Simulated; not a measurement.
According to r²SCAN in a plane-wave PAW code, InSb in the zinc blende structure (F-43m) relaxes to a = 6.556 Å. Sb has 4 nearest neighbours from 2.84 Å (tetrahedral); In has 4 nearest neighbours from 2.84 Å (tetrahedral). Against the elements it lies at -0.25 eV/atom, with no fitted shifts.

Electronic character: no gap, with almost no states at the Fermi level (zero-gap or semimetallic). The screened hybrid HSE06 puts the gap at 0.26 eV (a hybrid on a coarse mesh can open a false gap in a semimetal). Gap from r²SCAN with spin–orbit coupling: none (metallic).

An equation-of-state fit gives a bulk modulus of 43.5 GPa. The relaxed-ion elastic constants in GPa are C11 = 63.7, C12 = 33.5, C44 = 29.6. The elastic constants imply a Debye temperature near 204 K. The highest mode at Γ lies at 174 cm^-1. Bader charges are Sb -0.53, In +0.53 e.

Measured, for comparison: gap (eV) 0.26 [E0, Γ; static lattice; as given in arXiv:2302.06325] against 0.00 (0.00 with spin–orbit coupling); a (Å) 6.468 [static lattice; 0 K; as given in Daniel Mejia-Rodriguez, S. B. Trickey, Physical review. B. (2018), arXiv:1807.09216] against 6.556; B₀ (GPa) 46.1 [static lattice; 0 K; as given in Daniel Mejia-Rodriguez, S. B. Trickey, Physical review. B. (2018), arXiv:1807.09216] against 43.5. The calculation is for a static lattice.

The r²SCAN relaxation kept the symmetry of its start; of distortions, only those at the zone centre were tested. As this level gives no gap, shear constants depend on the k-mesh and smearing (Fermi–Dirac, 0.1 eV here). As this level gives no gap, phonon frequencies hold no LO–TO term and depend on the k-mesh and smearing (Fermi–Dirac, 0.1 eV here). The references are the lowest solids computed at this level, not always the standard phases. Spin–orbit coupling is left out wherever it is not named.

Potentials: the later of the program's two PAW sets.
